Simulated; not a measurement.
**SiH (doublet): correlated methods under varied settings at distance Si1–H2 = 1.532 Å**

Aim: run SiH (doublet) at one geometry under a spread of methods and options, and see what each costs and gives.

Computed with an electronic-structure code, Gaussian basis. Level: the settings change from run to run.

22 further runs of the same task are left out: 1 for a known fault of the program, 19 that didn't finish, 2 set aside as unsound or not needed.

## Step 1: The geometry

The geometry derives from a PBE0/def2-TZVP stationary point (not a proven minimum). One bond is set to the value named and the two fragments are kept rigid.

2 atoms, charge 0, spin multiplicity 2.

Atoms are counted from 1 here; the program's logs count them from 0.

Bond lengths: Si1–H2 1.532 Å.

## Step 2: NEVPT4(SD)(1,2)/def2-SVPD

in.yaml

```yaml
crystal:
  periodic: [false, false, false]
  atoms:
    - {symbol: Si, position_ang: [0.000000, 0.000000, 0.000000]}
    - {symbol: H, position_ang: [0.000000, 0.000000, 1.531705]}
basis:
  gaussian: {orbitals: def2-SVPD}
magnetization: {spin_polarized: false, initial_magnetization: 1}
correlation: {method: fic_nevpt4_sd, electrons: outside_noble_gas, active_space: {window: {electrons: 1, orbitals: 2}}}
scf: {lower_state_search: off}
```

Run with:

```
$ dft run in.yaml --threads 1 --pin off --events-out ev --progress --plain --max-ram 2393MiB
```

The program printed:

```text
Functional definition: HF
  name "HF"
  cite "Fock, Z. Phys. 61, 126 (1930) doi:10.1007/BF01340294"
  parent pbe
  exchange = exact_x
  correlation = 0
these checks for a lower state are left out or cut short: stability, starts, cluster_reference, orbital_swaps, neighbouring_geometries, increment
311 factors; integrals over basis functions are off by at most 1.0e-3 eV
mean field evaluation 1: about -7872.8379 eV, gradient 5.9e0 eV
mean field evaluation 2: about -7872.8378 eV, gradient 5.9e0 eV
mean field evaluation 4: about -7873.0981 eV, gradient 3.8e-1 eV
mean field evaluation 8: about -7873.0993 eV, gradient 4.2e-5 eV
mean field -7873.09933639 eV, -289.3310640338 hartree, gradient 2.3e-6 eV, S^2 0.750000; 0 other end points of the search recorded, 0 dependent functions left out
reference -7873.09933639 eV, -289.3310640338 hartree; 8, 7 occupied and 24, 25 virtual orbitals, 311 factors
state -7873.09933639 eV, -289.3310640338 hartree
state -7873.09933639 eV, -289.3310640338 hartree; corrected -7875.73736523 eV, -289.4280098057 hartree
WARN: 1 active orbitals are nearly empty or full. The corrections depend on them more than the energy does, and are more stable in an active space without them
Total energy: -7875.73736523 eV, -289.4280098057 hartree
Checks for a lower state left out: stability, starts, cluster_reference, orbital_swaps, neighbouring_geometries, increment
```

Wall time 0.21 s (1 thread of Arm Neoverse V2, shared host).

From the report: 1 determinant; active occupations 1.00, 0.00. The report marks this result as in doubt.

## Step 3: MRCISD+Q(relaxed)(3,2)/def2-SVPD

in.yaml

```yaml
crystal:
  periodic: [false, false, false]
  atoms:
    - {symbol: Si, position_ang: [0.000000, 0.000000, 0.000000]}
    - {symbol: H, position_ang: [0.000000, 0.000000, 1.531705]}
basis:
  gaussian: {orbitals: def2-SVPD}
magnetization: {spin_polarized: false, initial_magnetization: 1}
correlation: {method: fic_mrcisd_q_relaxed, electrons: valence, active_space: {window: {electrons: 3, orbitals: 2}}}
accuracy: high
scf: {lower_state_search: off}
```

Launched as before.

The program printed:

```text
Functional definition: HF
  name "HF"
  cite "Fock, Z. Phys. 61, 126 (1930) doi:10.1007/BF01340294"
  parent pbe
  exchange = exact_x
  correlation = 0
these checks for a lower state are left out or cut short: stability, starts, cluster_reference, orbital_swaps, neighbouring_geometries, increment
493 factors; integrals over basis functions are off by at most 3.7e-9 eV
mean field evaluation 1: about -7872.8371 eV, gradient 5.9e0 eV
mean field evaluation 2: about -7872.8378 eV, gradient 5.9e0 eV
mean field evaluation 4: about -7873.0981 eV, gradient 3.9e-1 eV
mean field evaluation 8: about -7873.0993 eV, gradient 2.0e-4 eV
mean field -7873.09933926 eV, -289.3310641393 hartree, gradient 4.8e-8 eV, S^2 0.750000; 0 other end points of the search recorded, 0 dependent functions left out
reference -7873.09933926 eV, -289.3310641393 hartree; 8, 7 occupied and 24, 25 virtual orbitals, 493 factors
state -7873.09933926 eV, -289.3310641393 hartree
contracted CI cycle   1: correlation 0.00000000 eV, 0.0000000000 hartree, residual 1.04e1 eV
contracted CI cycle   2: correlation -2.42671637 eV, -0.0891801818 hartree, residual 1.87e0 eV
contracted CI cycle   3: correlation -2.53890008 eV, -0.0933028572 hartree, residual 6.03e-1 eV
contracted CI cycle   4: correlation -2.55203329 eV, -0.0937854937 hartree, residual 2.13e-1 eV
contracted CI cycle   5: correlation -2.55356292 eV, -0.0938417065 hartree, residual 8.58e-2 eV
contracted CI cycle   6: correlation -2.55382209 eV, -0.0938512306 hartree, residual 3.60e-2 eV
contracted CI cycle   7: correlation -2.55386459 eV, -0.0938527926 hartree, residual 1.34e-2 eV
contracted CI cycle   8: correlation -2.55386921 eV, -0.0938529625 hartree, residual 4.15e-3 eV
contracted CI cycle   9: correlation -2.55386971 eV, -0.0938529807 hartree, residual 1.31e-3 eV
contracted CI cycle  10: correlation -2.55386976 eV, -0.0938529826 hartree, residual 4.15e-4 eV
contracted CI cycle  11: correlation -2.55386976 eV, -0.0938529827 hartree, residual 1.38e-4 eV
contracted CI cycle  12: correlation -2.55386976 eV, -0.0938529828 hartree, residual 4.45e-5 eV
contracted CI cycle  13: correlation -2.55386976 eV, -0.0938529828 hartree, residual 1.34e-5 eV
contracted CI cycle  14: correlation -2.55386976 eV, -0.0938529828 hartree, residual 3.25e-6 eV
contracted CI cycle  15: correlation -2.55386976 eV, -0.0938529828 hartree, residual 7.46e-7 eV
state -7873.09933926 eV, -289.3310641393 hartree; corrected -7875.86415004 eV, -289.4326690614 hartree
WARN: 1 active orbitals are nearly empty or full. The corrections depend on them more than the energy does, and are more stable in an active space without them
Total energy: -7875.86415004 eV, -289.4326690614 hartree
Checks for a lower state left out: stability, starts, cluster_reference, orbital_swaps, neighbouring_geometries, increment
```

Wall time 0.33 s (1 thread of Arm Neoverse V2, shared host).

From the report: 1 determinant; active occupations 2.00, 1.00. The report marks this result as in doubt.

## Step 4: MP2 on UHF/cc-pVDZ

in.yaml

```yaml
crystal:
  periodic: [false, false, false]
  atoms:
    - {symbol: Si, position_ang: [0.000000, 0.000000, 0.000000]}
    - {symbol: H, position_ang: [0.000000, 0.000000, 1.531705]}
basis:
  gaussian: {orbitals: cc-pVDZ, point_charges: [{charge: 1.00, position_ang: [3.525, -0.380, 0.473]}]}
magnetization: {spin_polarized: true, initial_magnetization: 1}
hamiltonian: {pseudopotentials: {relativity: scalar}}
correlation: {method: mp2, electrons: outside_noble_gas}
output: {forces: true}
```

Launched as before.

The program printed:

```text
Functional definition: HF
  name "HF"
  cite "Fock, Z. Phys. 61, 126 (1930) doi:10.1007/BF01340294"
  parent pbe
  exchange = exact_x
  correlation = 0
229 factors; integrals over basis functions are off by at most 1.4e-3 eV
mean field evaluation 1: about -7890.4838 eV, gradient 5.1e0 eV
mean field evaluation 2: about -7890.4845 eV, gradient 5.1e0 eV
mean field evaluation 4: about -7890.8318 eV, gradient 4.5e-1 eV
mean field evaluation 8: about -7890.8358 eV, gradient 2.3e-4 eV
mean field evaluation 16: about -7890.8344 eV, gradient 5.3e-2 eV
mean field evaluation 32: about -7890.3803 eV, gradient 1.9e-1 eV
mean field -7890.83583456 eV, -289.9828683196 hartree, gradient 2.0e-6 eV, S^2 0.765609; 7 other end points of the search recorded, 0 dependent functions left out
5 core orbitals not correlated: weight in the atoms' cores, before any rotation towards them, 1.000 or more for the frozen orbitals, at most 0.000 for the correlated occupied ones
reference -7890.83583456 eV, -289.9828683196 hartree; 3, 2 occupied and 15, 16 virtual orbitals, 229 factors
second order -1.75801743 eV of doubles, -0.00000000 eV of singles
the calculation of the forces begins
Total energy: -7892.59385199 eV, -290.0474742684 hartree
Relativity: scalar
Atom 0 at     0.000000     0.000000     0.000000 Å, force     0.381307    -0.041105     0.108907 eV/Å
Atom 1 at     0.000000     0.000000     1.531705 Å, force    -0.097955     0.010560    -0.028321 eV/Å
Dipole moment:    -0.257093     0.027715     0.017116 e Å
```

Run time: 0.18 s. Hardware: 1 thread of Arm Neoverse V2, shared host.

From the report: ⟨S²⟩ of the determinant 0.766 (pure doublet: 0.75).

## Step 5: CCSD(T) on ROHF/cc-pVDZ

in.yaml

```yaml
crystal:
  periodic: [false, false, false]
  atoms:
    - {symbol: Si, position_ang: [0.000000, 0.000000, 0.000000]}
    - {symbol: H, position_ang: [0.000000, 0.000000, 1.531705]}
basis:
  gaussian: {orbitals: cc-pVDZ}
magnetization: {spin_polarized: false, initial_magnetization: 1}
correlation: {method: ccsd_t, electrons: outside_noble_gas}
scf: {lower_state_search: full}
output: {forces: true}
```

Launched as before.

The program printed:

```text
Functional definition: HF
  name "HF"
  cite "Fock, Z. Phys. 61, 126 (1930) doi:10.1007/BF01340294"
  parent pbe
  exchange = exact_x
  correlation = 0
229 factors; integrals over basis functions are off by at most 1.4e-3 eV
mean field evaluation 1: about -7875.4117 eV, gradient 5.7e0 eV
mean field evaluation 2: about -7875.4122 eV, gradient 5.7e0 eV
mean field evaluation 4: about -7875.6565 eV, gradient 3.3e-1 eV
mean field evaluation 8: about -7875.6571 eV, gradient 5.2e-5 eV
mean field evaluation 16: about -7875.4158 eV, gradient 3.9e0 eV
mean field evaluation 32: about -7875.5900 eV, gradient 2.5e0 eV
mean field evaluation 64: about -7875.6571 eV, gradient 5.7e-3 eV
mean field -7875.65714884 eV, -289.4250619079 hartree, gradient 1.7e-6 eV, S^2 0.750000; 5 other end points of the search recorded, 0 dependent functions left out
mean field evaluation 96: about -7875.7685 eV, gradient 4.5e-2 eV
5 core orbitals not correlated: weight in the atoms' cores, before any rotation towards them, 1.000 or more for the frozen orbitals, at most 0.000 for the correlated occupied ones
reference -7875.65714884 eV, -289.4250619079 hartree; 3, 2 occupied and 15, 16 virtual orbitals, 229 factors
second order -1.82234660 eV of doubles, -0.06321419 eV of singles
cycle   1  -2.33407094 eV  change   -4.5e-1 eV  update   6.0e-2
cycle   2  -2.52481930 eV  change   -1.9e-1 eV  update   2.4e-2
cycle   3  -2.53645911 eV  change   -1.2e-2 eV  update   7.0e-3
cycle   4  -2.53914248 eV  change   -2.7e-3 eV  update   1.7e-3
cycle   5  -2.53831322 eV  change    8.3e-4 eV  update   4.9e-4
cycle   6  -2.53834244 eV  change   -2.9e-5 eV  update   1.9e-4
cycle   7  -2.53845167 eV  change   -1.1e-4 eV  update   5.8e-5
cycle   8  -2.53840363 eV  change    4.8e-5 eV  update   1.6e-5
cycle   9  -2.53841432 eV  change   -1.1e-5 eV  update   6.8e-6
cycle  10  -2.53841379 eV  change    5.3e-7 eV  update   2.4e-6
cycle  11  -2.53841437 eV  change   -5.8e-7 eV  update   6.4e-7
perturbative correction -0.04823047 eV, -0.0017724372 hartree
the calculation of the forces begins
Total energy: -7878.24379369 eV, -289.5201193526 hartree
Atom 0 at     0.000000     0.000000     0.000000 Å, force     0.000000     0.000000    -0.128555 eV/Å
Atom 1 at     0.000000     0.000000     1.531705 Å, force    -0.000000     0.000000     0.128555 eV/Å
Dipole moment:     0.000000    -0.000000     0.025839 e Å
```

Run time: 0.33 s. Hardware: 1 thread of Arm Neoverse V2, shared host.

From the report: correlation -2.5866 eV; T1 0.021; largest double amplitude 0.08.

## Step 6: BCCD(T) on ROHF/def2-SVPD

in.yaml

```yaml
crystal:
  periodic: [false, false, false]
  atoms:
    - {symbol: Si, position_ang: [0.000000, 0.000000, 0.000000]}
    - {symbol: H, position_ang: [0.000000, 0.000000, 1.531705]}
basis:
  gaussian: {orbitals: def2-SVPD}
magnetization: {spin_polarized: false, initial_magnetization: 1}
correlation: {method: bccd_t, electrons: outside_noble_gas}
output: {forces: true}
```

The command is unchanged.

The program printed:

```text
Functional definition: HF
  name "HF"
  cite "Fock, Z. Phys. 61, 126 (1930) doi:10.1007/BF01340294"
  parent pbe
  exchange = exact_x
  correlation = 0
311 factors; integrals over basis functions are off by at most 1.0e-3 eV
mean field evaluation 1: about -7872.8379 eV, gradient 5.9e0 eV
mean field evaluation 2: about -7872.8378 eV, gradient 5.9e0 eV
mean field evaluation 4: about -7873.0981 eV, gradient 3.8e-1 eV
mean field evaluation 8: about -7873.0993 eV, gradient 4.2e-5 eV
mean field evaluation 16: about -7872.8986 eV, gradient 3.9e0 eV
mean field evaluation 32: about -7873.0993 eV, gradient 6.5e-3 eV
mean field -7873.09933639 eV, -289.3310640338 hartree, gradient 2.3e-6 eV, S^2 0.750000; 2 other end points of the search recorded, 0 dependent functions left out
mean field evaluation 64: about -7873.2242 eV, gradient 2.2e-4 eV
5 core orbitals not correlated: weight in the atoms' cores, before any rotation towards them, 1.000 or more for the frozen orbitals, at most 0.000 for the correlated occupied ones
reference -7873.09933639 eV, -289.3310640338 hartree; 3, 2 occupied and 24, 25 virtual orbitals, 311 factors
second order -1.90779094 eV of doubles, -0.06760797 eV of singles
cycle   1  -2.43864220 eV  change   -4.6e-1 eV  update   6.1e-2
cycle   2  -2.62337708 eV  change   -1.8e-1 eV  update   2.5e-2
cycle   3  -2.63554564 eV  change   -1.2e-2 eV  update   7.8e-3
cycle   4  -2.63830514 eV  change   -2.8e-3 eV  update   1.9e-3
cycle   5  -2.63788715 eV  change    4.2e-4 eV  update   6.6e-4
cycle   6  -2.63781076 eV  change    7.6e-5 eV  update   2.5e-4
cycle   7  -2.63797506 eV  change   -1.6e-4 eV  update   7.0e-5
cycle   8  -2.63793040 eV  change    4.5e-5 eV  update   1.9e-5
cycle   9  -2.63792392 eV  change    6.5e-6 eV  update   6.8e-6
cycle  10  -2.63792690 eV  change   -3.0e-6 eV  update   2.5e-6
cycle  11  -2.63792762 eV  change   -7.1e-7 eV  update   1.1e-6
perturbative correction -0.05948712 eV, -0.0021861112 hartree
the calculation of the forces begins
Total energy: -7875.79675112 eV, -289.4301921969 hartree
Atom 0 at     0.000000     0.000000     0.000000 Å, force    -0.000000    -0.000000    -0.002671 eV/Å
Atom 1 at     0.000000     0.000000     1.531705 Å, force    -0.000000     0.000000     0.002671 eV/Å
Dipole moment:     0.000000     0.000000     0.008815 e Å
```

Wall time 0.81 s (1 thread of Arm Neoverse V2, shared host).

From the report: correlation -2.6974 eV; largest double amplitude 0.09.

[end of part 1 of 2]
